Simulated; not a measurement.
# PH− (doublet): one geometry, many settings at distance P1–H2 = 1.776 Å

Aim: run PH− (doublet) at one geometry under a spread of methods and options, and see what each costs and gives.

Program: an electronic-structure code, Gaussian basis. Level of theory: the settings change from run to run. These are calculated values, not measurements.

20 further runs of the same task are left out: 1 for a known fault of the program, 16 that didn't finish, 3 set aside as unsound or not needed.

## (1) What is computed

The geometry derives from a PBE0/def2-TZVPD stationary point (not a proven minimum). One bond is set to the value named and the two fragments are kept rigid.

2 atoms, charge -1, spin multiplicity 2.

Atoms are counted from 1 here; the program's logs count them from 0.

No contacts short enough for the rule that draws bonds.

As a file:

```xyz
2
charge -1, multiplicity 2
P     0.0000    0.0000    0.0000
H     0.0000    0.0000    1.7760
```

## (2) CASSCF(3,4)/6-31G

in.yaml

```yaml
crystal:
  periodic: [false, false, false]
  atoms:
    - {symbol: P, position_ang: [0.000000, 0.000000, 0.000000]}
    - {symbol: H, position_ang: [0.000000, 0.000000, 1.776000]}
basis:
  gaussian: {orbitals: 6-31G}
total_charge: -1
magnetization: {spin_polarized: false, initial_magnetization: 1}
correlation: {active_space: {window: {electrons: 3, orbitals: 4}}}
output: {forces: true}
```

Command:

```bash
> dft run in.yaml --threads 1 --pin off --events-out ev --progress --plain --max-ram 2393MiB
```

The program printed:

```text
Functional definition: HF
  name "HF"
  cite "Fock, Z. Phys. 61, 126 (1930) doi:10.1007/BF01340294"
  parent pbe
  exchange = exact_x
  correlation = 0
172 factors; integrals over basis functions are off by at most 3.1e-4 eV
mean field evaluation 1: about -9284.3511 eV, gradient 7.2e0 eV
mean field evaluation 2: about -9284.3537 eV, gradient 7.2e0 eV
mean field evaluation 4: about -9284.7080 eV, gradient 5.0e-1 eV
mean field evaluation 8: about -9284.7102 eV, gradient 2.7e-6 eV
mean field evaluation 16: about -9284.7102 eV, gradient 8.9e-5 eV
mean field -9284.71022084 eV, -341.2068072132 hartree, gradient 1.9e-6 eV, S^2 0.750000; 2 other end points of the search recorded, 0 dependent functions left out
reference -9284.71022084 eV, -341.2068072132 hartree; 9, 8 occupied and 6, 7 virtual orbitals, 172 factors
state -9285.43807560 eV, -341.2335553822 hartree
the calculation of the forces begins
Total energy: -9285.43807560 eV, -341.2335553822 hartree
Atom 0 at     0.000000     0.000000     0.000000 Å, force    -0.000000     0.000000     1.832097 eV/Å
Atom 1 at     0.000000     0.000000     1.776000 Å, force     0.000000    -0.000000    -1.832097 eV/Å
Dipole moment:     0.000000    -0.000000    -0.051354 e Å
```

Run time: 0.21 s. Hardware: 1 thread of Arm Neoverse V2, shared host.

From the report: 24 determinants; active occupations 1.93, 1.00, 0.07, 0.00.

## (3) MRCISD+Q(3,2)/6-31G

in.yaml, as its differences from that of step 2:

```diff
@@ -9,3 +9,3 @@
 magnetization: {spin_polarized: false, initial_magnetization: 1}
-correlation: {active_space: {window: {electrons: 3, orbitals: 4}}}
-output: {forces: true}
+correlation: {method: fic_mrcisd_q, electrons: all, active_space: {window: {electrons: 3, orbitals: 2}}}
+scf: {lower_state_search: full}
```

The command is unchanged.

The program printed, shortened:

```text
Functional definition: HF
  name "HF"
  cite "Fock, Z. Phys. 61, 126 (1930) doi:10.1007/BF01340294"
  parent pbe
[...]
172 factors; integrals over basis functions are off by at most 3.1e-4 eV
[...]
mean field -9284.71022084 eV, -341.2068072132 hartree, gradient 1.9e-6 eV, S^2 0.750000; 5 other end points of the search recorded, 0 dependent functions left out
reference -9284.71022084 eV, -341.2068072132 hartree; 9, 8 occupied and 6, 7 virtual orbitals, 172 factors
state -9284.71022084 eV, -341.2068072132 hartree
contracted CI cycle   1: correlation 0.00000000 eV, 0.0000000000 hartree, residual 9.13e0 eV
contracted CI cycle   2: correlation -1.54529370 eV, -0.0567884961 hartree, residual 2.24e0 eV
contracted CI cycle   3: correlation -1.62608697 eV, -0.0597575941 hartree, residual 8.90e-1 eV
contracted CI cycle   4: correlation -1.63291050 eV, -0.0600083539 hartree, residual 1.74e-1 eV
contracted CI cycle   5: correlation -1.63337955 eV, -0.0600255914 hartree, residual 3.53e-2 eV
contracted CI cycle   6: correlation -1.63340472 eV, -0.0600265163 hartree, residual 1.18e-2 eV
contracted CI cycle   7: correlation -1.63340683 eV, -0.0600265939 hartree, residual 4.58e-3 eV
contracted CI cycle   8: correlation -1.63340710 eV, -0.0600266037 hartree, residual 1.78e-3 eV
state -9284.71022084 eV, -341.2068072132 hartree; corrected -9286.43605187 eV, -341.2702303336 hartree
WARN: 1 active orbitals are nearly empty or full. The corrections depend on them more than the energy does, and are more stable in an active space without them
Total energy: -9286.43605187 eV, -341.2702303336 hartree
```

It took 0.24 s on 1 thread of Arm Neoverse V2, shared host.

From the report: 1 determinant; active occupations 2.00, 1.00. The report marks this result as in doubt.

## (4) CASSCF(3,6)/6-31++G**

in.yaml

```yaml
crystal:
  periodic: [false, false, false]
  atoms:
    - {symbol: P, position_ang: [0.000000, 0.000000, 0.000000]}
    - {symbol: H, position_ang: [0.000000, 0.000000, 1.776000]}
basis:
  gaussian: {orbitals: "6-31++G**"}
total_charge: -1
magnetization: {spin_polarized: false, initial_magnetization: 1}
correlation: {active_space: {window: {electrons: 3, orbitals: 6}}}
```

Same command.

The program printed:

```text
Functional definition: HF
  name "HF"
  cite "Fock, Z. Phys. 61, 126 (1930) doi:10.1007/BF01340294"
  parent pbe
  exchange = exact_x
  correlation = 0
252 factors; integrals over basis functions are off by at most 8.1e-4 eV
mean field evaluation 1: about -9284.4167 eV, gradient 1.1e1 eV
mean field evaluation 2: about -9284.4400 eV, gradient 1.1e1 eV
mean field evaluation 4: about -9285.3709 eV, gradient 1.0e0 eV
mean field evaluation 8: about -9285.3874 eV, gradient 2.6e-1 eV
mean field evaluation 16: about -9285.3878 eV, gradient 2.1e-1 eV
mean field -9285.38803927 eV, -341.2317165809 hartree, gradient 7.0e-6 eV, S^2 0.750000; 2 other end points of the search recorded, 0 dependent functions left out
reference -9285.38803927 eV, -341.2317165809 hartree; 9, 8 occupied and 20, 21 virtual orbitals, 252 factors
state -9286.21906665 eV, -341.2622562741 hartree
Total energy: -9286.21906665 eV, -341.2622562741 hartree
```

Run time: 0.81 s. Hardware: 1 thread of Arm Neoverse V2, shared host.

From the report: 90 determinants; active occupations 1.94, 1.00, 0.05, 0.01, 0.00, 0.00.

## (5) BCCD on UHF/6-31++G**

in.yaml

```yaml
crystal:
  periodic: [false, false, false]
  atoms:
    - {symbol: P, position_ang: [0.000000, 0.000000, 0.000000]}
    - {symbol: H, position_ang: [0.000000, 0.000000, 1.776000]}
basis:
  gaussian: {orbitals: "6-31++G**"}
total_charge: -1
magnetization: {spin_polarized: true, initial_magnetization: 1}
correlation: {method: bccd, electrons: outside_noble_gas}
scf: {omitted_lower_state_checks: [cluster_reference]}
```

Same command.

The program printed, shortened:

```text
Functional definition: HF
  name "HF"
  cite "Fock, Z. Phys. 61, 126 (1930) doi:10.1007/BF01340294"
  parent pbe
[...]
252 factors; integrals over basis functions are off by at most 8.1e-4 eV
[...]
mean field -9285.47369167 eV, -341.2348642488 hartree, gradient 2.3e-6 eV, S^2 0.765560; 14 other end points of the search recorded, 0 dependent functions left out
5 core orbitals not correlated: weight in the atoms' cores, before any rotation towards them, 1.000 or more for the frozen orbitals, at most 0.000 for the correlated occupied ones
reference -9285.47369167 eV, -341.2348642488 hartree; 4, 3 occupied and 20, 21 virtual orbitals, 252 factors
second order -2.61431439 eV of doubles, -0.00000000 eV of singles
cycle   1  -3.03229993 eV  change   -4.2e-1 eV  update   6.0e-2
[...]
cycle  11  -3.22354097 eV  change    1.6e-6 eV  update   8.6e-6
Total energy: -9288.69723264 eV, -341.3533271944 hartree
Checks for a lower state left out: cluster_reference
```

Wall time 0.69 s (1 thread of Arm Neoverse V2, shared host).

From the report: ⟨S²⟩ of the determinant 0.766 (pure doublet: 0.75); correlation -3.2235 eV; largest double amplitude 0.12.

## (6) BCCD on UHF/cc-pVDZ

in.yaml, as its differences from that of step 5:

```diff
@@ -6,3 +6,3 @@
 basis:
-  gaussian: {orbitals: "6-31++G**"}
+  gaussian: {orbitals: cc-pVDZ}
 total_charge: -1
@@ -10,2 +10,2 @@
 correlation: {method: bccd, electrons: outside_noble_gas}
-scf: {omitted_lower_state_checks: [cluster_reference]}
+output: {forces: true}
```

Same command.

The program printed, shortened:

```text
Functional definition: HF
  name "HF"
  cite "Fock, Z. Phys. 61, 126 (1930) doi:10.1007/BF01340294"
  parent pbe
[...]
238 factors; integrals over basis functions are off by at most 9.6e-4 eV
[...]
mean field -9285.44725286 eV, -341.2338926403 hartree, gradient 3.8e-6 eV, S^2 0.762756; 6 other end points of the search recorded, 0 dependent functions left out
determinant -9285.44725286 eV, -341.2338926403 hartree, with singles and doubles -9288.90157138 eV, -341.3608365047 hartree
determinant -9283.18057038 eV, -341.1505935958 hartree, with singles and doubles -9286.31956252 eV, -341.2659494292 hartree
determinant -9283.06791534 eV, -341.1464535994 hartree, with singles and doubles -9286.18403861 eV, -341.2609690174 hartree
5 core orbitals not correlated: weight in the atoms' cores, before any rotation towards them, 1.000 or more for the frozen orbitals, at most 0.000 for the correlated occupied ones
reference -9285.44725286 eV, -341.2338926403 hartree; 4, 3 occupied and 14, 15 virtual orbitals, 238 factors
second order -2.79611327 eV of doubles, -0.00000000 eV of singles
cycle   1  -3.44994310 eV  change    4.4e-3 eV  update   4.9e-3
[...]
cycle  11  -3.44860404 eV  change   -9.0e-9 eV  update   2.8e-7
[...]
Total energy: -9288.89585689 eV, -341.3606265011 hartree
Atom 0 at     0.000000     0.000000     0.000000 Å, force     0.000000    -0.000000     2.513553 eV/Å
Atom 1 at     0.000000     0.000000     1.776000 Å, force    -0.000000    -0.000000    -2.513553 eV/Å
Dipole moment:    -0.000000     0.000000    -0.171084 e Å
```

It took 0.58 s on 1 thread of Arm Neoverse V2, shared host.

From the report: ⟨S²⟩ of the determinant 0.763 (pure doublet: 0.75); correlation -3.4486 eV; largest double amplitude 0.12.

## (7) HF/STO-3G

in.yaml

```yaml
crystal:
  periodic: [false, false, false]
  atoms:
    - {symbol: P, position_ang: [0.000000, 0.000000, 0.000000]}
    - {symbol: H, position_ang: [0.000000, 0.000000, 1.776000]}
basis:
  gaussian: {orbitals: STO-3G, point_charges: [{charge: -0.50, position_ang: [3.086, 0.261, -0.728]}]}
total_charge: -1
magnetization: {spin_polarized: true, initial_magnetization: 1}
hamiltonian: {xc: hf}
scf: {lower_state_search: off}
output: {forces: true, orbitals: {seedname: orbitals}}
```

Launched as before.

The program printed, shortened:

```text
Functional definition: HF
  name "HF"
  cite "Fock, Z. Phys. 61, 126 (1930) doi:10.1007/BF01340294"
  parent pbe
[...]
102 factors; integrals over basis functions are off by at most 9.5e-6 eV
[...]
mean field -9171.62807498 eV, -337.0511150026 hartree, gradient 7.7e-7 eV, S^2 0.759278; 0 other end points of the search recorded, 0 dependent functions left out
[...]
reference -9171.62807498 eV, -337.0511150026 hartree; 9, 8 occupied and 1, 2 virtual orbitals, 102 factors
Total energy: -9171.62807498 eV, -337.0511150026 hartree
Atom 0 at     0.000000     0.000000     0.000000 Å, force    -0.455572    -0.038530     4.122156 eV/Å
Atom 1 at     0.000000     0.000000     1.776000 Å, force    -0.071480    -0.006045    -3.956686 eV/Å
Dipole moment:     0.040420     0.003419    -0.417881 e Å
Checks for a lower state left out: stability, starts, cluster_reference, orbital_swaps, neighbouring_geometries, increment
```

It took 0.06 s on 1 thread of Arm Neoverse V2, shared host.

From the report: ⟨S²⟩ of the determinant 0.759 (pure doublet: 0.75).

## (8) MP2 on UHF/aug-cc-pVDZ

in.yaml

```yaml
crystal:
  periodic: [false, false, false]
  atoms:
    - {symbol: P, position_ang: [0.000000, 0.000000, 0.000000]}
    - {symbol: H, position_ang: [0.000000, 0.000000, 1.776000]}
basis:
  gaussian: {orbitals: aug-cc-pVDZ}
total_charge: -1
magnetization: {spin_polarized: true, initial_magnetization: 1}
correlation: {method: mp2, electrons: valence}
```

The command is unchanged.

The program printed, shortened:

```text
Functional definition: HF
  name "HF"
  cite "Fock, Z. Phys. 61, 126 (1930) doi:10.1007/BF01340294"
  parent pbe
[...]
365 factors; integrals over basis functions are off by at most 1.5e-3 eV
[...]
mean field -9286.07955800 eV, -341.2571294256 hartree, gradient 6.4e-6 eV, S^2 0.769278; 16 other end points of the search recorded, 0 dependent functions left out
5 core orbitals not correlated: weight in the atoms' cores, before any rotation towards them, 1.000 or more for the frozen orbitals, at most 0.000 for the correlated occupied ones
reference -9286.07955800 eV, -341.2571294256 hartree; 4, 3 occupied and 27, 28 virtual orbitals, 365 factors
second order -3.25509649 eV of doubles, -0.00000000 eV of singles
Total energy: -9289.33465449 eV, -341.3767520152 hartree
```

Run time: 0.66 s. Hardware: 1 thread of Arm Neoverse V2, shared host.

From the report: ⟨S²⟩ of the determinant 0.769 (pure doublet: 0.75).

## (9) MP2 on UHF/6-31++G**

in.yaml, as its differences from that of step 8:

```diff
@@ -6,3 +6,3 @@
 basis:
-  gaussian: {orbitals: aug-cc-pVDZ}
+  gaussian: {orbitals: "6-31++G**", point_charges: [{charge: -1.00, position_ang: [3.253, -0.585, 0.387]}]}
 total_charge: -1
@@ -10 +10,3 @@
 correlation: {method: mp2, electrons: valence}
+scf: {lower_state_search: full}
+output: {forces: true}
```

Same command.

The program printed, shortened:

```text
Functional definition: HF
  name "HF"
  cite "Fock, Z. Phys. 61, 126 (1930) doi:10.1007/BF01340294"
  parent pbe
[...]
252 factors; integrals over basis functions are off by at most 8.1e-4 eV
[...]
mean field -9281.71329970 eV, -341.0966723926 hartree, gradient 8.3e-6 eV, S^2 0.774205; 16 other end points of the search recorded, 0 dependent functions left out
5 core orbitals not correlated: weight in the atoms' cores, before any rotation towards them, 1.000 or more for the frozen orbitals, at most 0.000 for the correlated occupied ones
reference -9281.71329970 eV, -341.0966723926 hartree; 4, 3 occupied and 20, 21 virtual orbitals, 252 factors
second order -2.63934609 eV of doubles, -0.00000000 eV of singles
[...]
Total energy: -9284.35264578 eV, -341.1936665723 hartree
Atom 0 at     0.000000     0.000000     0.000000 Å, force    -0.578462     0.104027     2.947951 eV/Å
Atom 1 at     0.000000     0.000000     1.776000 Å, force    -0.087555     0.015745    -2.979384 eV/Å
Dipole moment:     0.321978    -0.057902    -0.116523 e Å
```

Wall time 0.57 s (1 thread of Arm Neoverse V2, shared host).

From the report: ⟨S²⟩ of the determinant 0.774 (pure doublet: 0.75).

## (10) CCSDT(Q) on ROHF/6-31++G**

in.yaml

```yaml
crystal:
  periodic: [false, false, false]
  atoms:
    - {symbol: P, position_ang: [0.000000, 0.000000, 0.000000]}
    - {symbol: H, position_ang: [0.000000, 0.000000, 1.776000]}
basis:
  gaussian: {orbitals: "6-31++G**"}
total_charge: -1
magnetization: {spin_polarized: false, initial_magnetization: 1}
correlation: {method: ccsdt_q, electrons: outside_noble_gas}
scf: {lower_state_search: off}
```

Same command.

The program printed, shortened:

```text
Functional definition: HF
  name "HF"
  cite "Fock, Z. Phys. 61, 126 (1930) doi:10.1007/BF01340294"
  parent pbe
[...]
427 factors; integrals over basis functions are off by at most 1.9e-7 eV
[...]
mean field -9285.38808401 eV, -341.2317182253 hartree, gradient 6.9e-6 eV, S^2 0.750000; 0 other end points of the search recorded, 0 dependent functions left out
5 core orbitals not correlated: weight in the atoms' cores, before any rotation towards them, 1.000 or more for the frozen orbitals, at most 0.000 for the correlated occupied ones
reference -9285.38808401 eV, -341.2317182253 hartree; 4, 3 occupied and 20, 21 virtual orbitals, 427 factors
second order -2.64873908 eV of doubles, -0.05059547 eV of singles
cycle   1  -3.11033122 eV  change   -4.1e-1 eV  update   6.7e-2
[...]
cycle  18  -3.43961140 eV  change   -1.8e-7 eV  update   4.4e-7
perturbative correction -0.00421609 eV, -0.0001549385 hartree
Total energy: -9288.83191150 eV, -341.3582765511 hartree
Checks for a lower state left out: stability, starts, cluster_reference, orbital_swaps, neighbouring_geometries, increment
```

Run time: 3.1 s. Hardware: 1 thread of Arm Neoverse V2, shared host.

From the report: correlation -3.4438 eV; T1 0.025; largest double amplitude 0.13.

## (11) The runs in one table

Where basis and cores are those of an earlier FCI/6-31++G** run (-9288.8329 eV), and the state is the same kind, the miss against it is given. † marks a result that the program doubts.

| level | correlated | functions | energy (eV) | from FCI (meV) | time |
| --- | --- | --- | --- | --- | --- |
| CASSCF(3,4)/6-31G |  | 15 | -9285.4381 |  | 0.21 s |
| MRCISD+Q(3,2)/6-31G † | all | 15 | -9286.4361 |  | 0.24 s |
| CASSCF(3,6)/6-31++G** |  | 29 | -9286.2191 | 2613.8 | 0.81 s |
| BCCD on UHF/6-31++G** | outside noble gas | 29 | -9288.6972 | 135.6 | 0.69 s |
| BCCD on UHF/cc-pVDZ | outside noble gas | 23 | -9288.8959 |  | 0.58 s |
| HF/STO-3G (beside a point charge) |  | 10 | -9171.6281 |  | 0.06 s |
| MP2 on UHF/aug-cc-pVDZ | valence | 36 | -9289.3347 |  | 0.66 s |
| MP2 on UHF/6-31++G** (beside a point charge) | valence | 29 | -9284.3526 |  | 0.57 s |
| CCSDT(Q) on ROHF/6-31++G** | outside noble gas | 29 | -9288.8319 | 0.9 | 3.1 s |

## (12) What came out

| quantity | value |
| --- | --- |
| runs | 9 |
| quickest | HF/STO-3G (beside a point charge), 0.06 s |
| slowest | CCSDT(Q) on ROHF/6-31++G**, 3.1 s |

In words: Total energies in different bases, with other cores or another treatment of relativity can't be set against each other. CCSDT(Q) on ROHF/6-31++G** took 52 times as long as HF/STO-3G (beside a point charge); the jobs differ in more than the method. Among the correlated runs with a miss given, it spans +1 to +136 meV. Hartree-Fock, CASSCF and CASCI lack dynamic correlation by design.
